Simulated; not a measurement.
## Computed properties of InSb

InSb:
```cif
data_InSb
_chemical_formula_sum 'Sb1 In1'
_space_group_name_H-M_alt 'P 1'
_space_group_IT_number 1
_cell_length_a 4.63584
_cell_length_b 4.63584
_cell_length_c 4.63584
_cell_angle_alpha 60.000
_cell_angle_beta 60.000
_cell_angle_gamma 60.000
loop_
_space_group_symop_operation_xyz
  'x, y, z'
loop_
_atom_site_label
_atom_site_type_symbol
_atom_site_fract_x
_atom_site_fract_y
_atom_site_fract_z
_atom_site_occupancy
Sb1 Sb 0.75000 0.75000 0.75000 1
In1 In 0.00000 0.00000 0.00000 1
```

Space group F-43m (No. 216), zinc blende; conventional cell a = b = c = 6.556 Å, α = β = γ = 90.00°.

Method: r²SCAN in a plane-wave PAW code. Geometry: relaxed at this level of theory. Other levels are named where they apply.

### Cell and energy

```yaml
volume_per_atom: 35.22 Å³
density: 5.58 g/cm³
Formation energy from the elements (no fitted shifts): -0.25 eV/atom
```

### Electronic structure

```yaml
electronic_character: no gap, with almost no states at the Fermi level (zero-gap or semimetallic)
Density of states at the Fermi level: 0.00 states/eV per atom (mean over ±0.08 eV)
HSE06 gap on the r²SCAN cell: 0.26 eV (a hybrid on a coarse mesh can open a false gap in a semimetal)
Gap with spin–orbit coupling: none (metallic)
```

### Mechanics

```yaml
Bulk modulus (Birch–Murnaghan fit): 43.5 GPa
Pressure derivative B′: 4.8
```

### Charges

```yaml
bader_charges: Sb -0.53, In +0.53 e
```

Measured values beside these (the calculation is for a static lattice, so differences also hold thermal and zero-point effects unless the basis says static lattice):

| quantity | measured | r²SCAN | basis and source |
|---|---|---|---|
| gap (eV) | 0.26 | 0.00 (0.00 with spin–orbit coupling) | E0, Γ; static lattice; as given in arXiv:2302.06325 |
| a (Å) | 6.468 | 6.556 | static lattice; 0 K; static lattice: zero-point anharmonic expansion removed; as given in Daniel Mejia-Rodriguez, S. B. Trickey, Physical review. B. (2018), arXiv:1807.09216 |
| B₀ (GPa) | 46.1 | 43.5 | static lattice; 0 K; 0 K value with the zero-point phonon effect removed; as given in Daniel Mejia-Rodriguez, S. B. Trickey, Physical review. B. (2018), arXiv:1807.09216 |
| ΔH_f (eV/atom) | -0.16 | -0.25 | room temperature; 298 K; as given in Yubo Zhang, Daniil A. Kitchaev, Julia Yang et al., npj Computational Materials (2018), doi:10.1038/s41524-018-0065-z |

The r²SCAN relaxation kept the symmetry of its start. The references are the lowest solids computed at this level, not always the standard phases. Scalar-relativistic: spin–orbit coupling is off unless named, which matters more the heavier the elements.

Potentials: the later of the program's two PAW sets.
